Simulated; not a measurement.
# The cluster GeBr2+ (doublet): reading failed and doubtful runs

2 inputs were typed for the cluster GeBr2+ (doublet). Each is run as it stands; the log then has to tell whether the result can be used.

Program: an electronic-structure code, Gaussian basis. Level of theory: the settings change from run to run. These are calculated values, not measurements.

1 further run of the same task is left out (set aside as unsound or not needed).

### Step 1. The geometry

The structure was relaxed beforehand with r2SCAN-D4 in a triple-zeta def2 set.

3 atoms, charge 1, spin multiplicity 2.

Atoms are counted from 1 here; the program's logs count them from 0.

Bond lengths: Ge1–Br2 2.234 Å, Ge1–Br3 2.234 Å. Angles: Br2–Ge1–Br3 121.3°.

### Step 2. Try 1

The input, in.yaml:

```yaml
crystal:
  periodic: [false, false, false]
  atoms:
    - {symbol: Ge, position_ang: [1.478935, -0.053440, 1.426116]}
    - {symbol: Br, position_ang: [1.428935, -0.053440, 1.376116]}
    - {symbol: Br, position_ang: [-1.015904, -0.579946, -1.489224]}
basis:
  gaussian: {orbitals: cc-pVTZ-DK, final_grid: {core_spheres: 20, valence_spheres: 16, degree: 47}}
total_charge: 1
magnetization: {spin_polarized: true, initial_magnetization: 1}
hamiltonian: {xc: {name: PBE0}, dispersion: d3bjatm}
scf: {lower_state_search: full}
output: {forces: true}
```

Command:

```bash
dft run in.yaml --threads 4 --pin off --events-out ev --progress --plain --max-ram 3916MiB
```

The program printed:

```text
Functional definition: PBE0
  name "PBE0"
  cite "Adamo & Barone, J. Chem. Phys. 110, 6158 (1999) doi:10.1063/1.478522"
  cite "Perdew, Burke & Ernzerhof, Phys. Rev. Lett. 77, 3865 (1996) doi:10.1103/PhysRevLett.77.3865"
  parent pbe
  parameter a = 0.25
  parameter kappa = 0.804
  parameter beta = 0.06672455060314922
  exchange = (1 - a)*pbe_x(kappa = kappa, mu = beta*pi^2/3) + a*exact_x
  correlation = pbe_c(beta = beta)
853 factors; integrals over basis functions are off by at most 8.0e-4 eV
mean field evaluation 1: about -71136.5431 eV, gradient 1.3e2 eV
mean field evaluation 2: about -71138.9969 eV, gradient 1.3e2 eV
mean field evaluation 4: about -71212.5183 eV, gradient 3.2e1 eV
mean field evaluation 8: about -71215.7524 eV, gradient 1.9e0 eV
mean field evaluation 16: about -71215.8331 eV, gradient 4.4e-2 eV
mean field evaluation 32: about -71215.8332 eV, gradient 5.5e-8 eV
mean field evaluation 64: about -71215.8332 eV, gradient 8.3e-9 eV
mean field evaluation 96: about -71215.8332 eV, gradient 4.5e-9 eV
mean field evaluation 128: about -71215.5922 eV, gradient 2.7e0 eV
mean field evaluation 160: about -71195.6814 eV, gradient 7.5e0 eV
mean field evaluation 192: about -71199.0140 eV, gradient 1.1e2 eV
a density is far from that of the atoms, so the factors are made again for it
1145 factors; integrals over basis functions are off by at most 1.6e-4 eV
Error: SIGTERM received: run cancelled behind 212 evaluations of the mean field
```

It took 91 s on 4 threads of Intel Xeon at 2.70GHz, shared host.

Diagnosis: Time ran out. One atom was put on top of another. The shortest distance is 0.07 Å (Ge1–Br2), against 2.23 Å in the relaxed molecule. Its coordinates are also moved off the relaxed structure. To mend it, restore the atom's position.

### Step 3. Try 2

The input, in.yaml:

```yaml
crystal:
  periodic: [false, false, false]
  atoms:
    - {symbol: Ge, position_ang: [-0.971643, 0.822699, 0.504792]}
    - {symbol: Br, position_ang: [2.847715, -0.077240, 2.437516]}
    - {symbol: Br, position_ang: [-1.767933, -0.854561, -3.143082]}
basis:
  gaussian: {orbitals: def2-SVP, fitting: {mean_field: def2-universal-jkfit}}
total_charge: 1
magnetization: {spin_polarized: true, initial_magnetization: 1}
hamiltonian: {xc: {name: wPBEh}}
scf: {omitted_lower_state_checks: [starts]}
output: {forces: true}
```

Same command.

The program printed, shortened:

```text
Functional definition: wPBEh
  name "wPBEh"
  cite "Heyd, Scuseria & Ernzerhof, J. Chem. Phys. 118, 8207 (2003) doi:10.1063/1.1564060"
  cite "Krukau, Vydrov, Izmaylov & Scuseria, J. Chem. Phys. 125, 224106 (2006) doi:10.1063/1.2404663"
  cite "Heyd & Scuseria, J. Chem. Phys. 120, 7274 (2004) doi:10.1063/1.1668634"
  cite "Ernzerhof & Perdew, J. Chem. Phys. 109, 3313 (1998) doi:10.1063/1.476928"
  cite "Perdew, Burke & Ernzerhof, Phys. Rev. Lett. 77, 3865 (1996) doi:10.1103/PhysRevLett.77.3865"
  parent pbe
[...]
798 factors; integrals over basis functions are off by at most 1.3e-2 eV
798 factors; integrals over basis functions are off by at most 1.8e-7 eV
[...]
mean field -196549.97094915 eV, -7223.0782060259 hartree, gradient 5.0e-9 eV, S^2 1.762240; 0 other end points of the search recorded, 0 dependent functions left out
[...]
reference -196549.97098692 eV, -7223.0782074139 hartree; 51, 50 occupied and 45, 46 virtual orbitals, 798 factors
Total energy: -196549.97098692 eV, -7223.0782074139 hartree
Atom 0 at    -0.971643     0.822699     0.504792 Å, force     0.158621    -0.217049    -0.232367 eV/Å
Atom 1 at     2.847715    -0.077240     2.437516 Å, force    -0.236249     0.055299    -0.120189 eV/Å
Atom 2 at    -1.767933    -0.854561    -3.143082 Å, force     0.077628     0.161750     0.352556 eV/Å
Dipole moment:    -0.813397     0.634004     0.358082 e Å
Checks for a lower state left out: starts
```

Wall time 25 s (4 threads of Intel Xeon at 2.70GHz, shared host); peak memory 0.63 GiB.

**Diagnosis.** The run converged, but a converged run isn't a right one. The coordinates are in bohr but typed as ångström. The shortest distance is 4.09 Å (Ge1–Br3), against 2.23 Å in the relaxed molecule. Its energy is no property of the relaxed molecule. Fix: take the coordinates from the file in ångström.

### Step 4. How the tries ended

```
try            level      ended                                              cause  time
  1  PBE0/cc-pVTZ-DK    timeout                 one atom was put on top of another  91 s
  2   wPBEh/def2-SVP  converged  the coordinates are in bohr but typed as ångström  25 s
```

In words: 1 timeout, 1 converged. The dangerous case is the input that converges on a wrong geometry, charge, spin, basis or grid: often only a look at the input shows it.
